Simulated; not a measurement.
With PBEsol (plane waves, PAW), Cr in the bcc (W type) structure (Im-3m) relaxes to a = 2.814 Å.

Electronic character: metallic (no gap). The magnetic state found is non-magnetic (starting moments vanished).

An equation-of-state fit gives a bulk modulus of 282 GPa. The relaxed-ion elastic constants in GPa are C11 = 534, C12 = 156, C44 = 105. The elastic constants imply a Debye temperature near 617 K.

Measured, for comparison: a (Å) 2.877 [static lattice; 0 K; as given in H. Levämäki, M. P. J. Punkkinen, K. Kokko et al., Physical Review B (2014), arXiv:1402.3671] against 2.814; B₀ (GPa) 194 [static lattice; 0 K; sources disagree; as given in H. Levämäki, M. P. J. Punkkinen, K. Kokko et al., Physical Review B (2014), arXiv:1402.3671] against 282; C11 (GPa) 394 [0 K or low temperature; 4 K; as given in Baptiste Bienvenu, Chu Chun Fu, Emmanuel Clouet, Acta Materialia (2020), arXiv:2105.09651] against 534. The calculation is for a static lattice.

The PBEsol relaxation kept the symmetry of its start. The workflow began spin-polarised and lost its moments. Textbook magnetic order: a spin-density-wave antiferromagnet. As this level gives no gap, shear constants depend on the k-mesh and smearing (Fermi–Dirac, 0.1 eV here).

Potentials: the later of the program's two PAW sets.
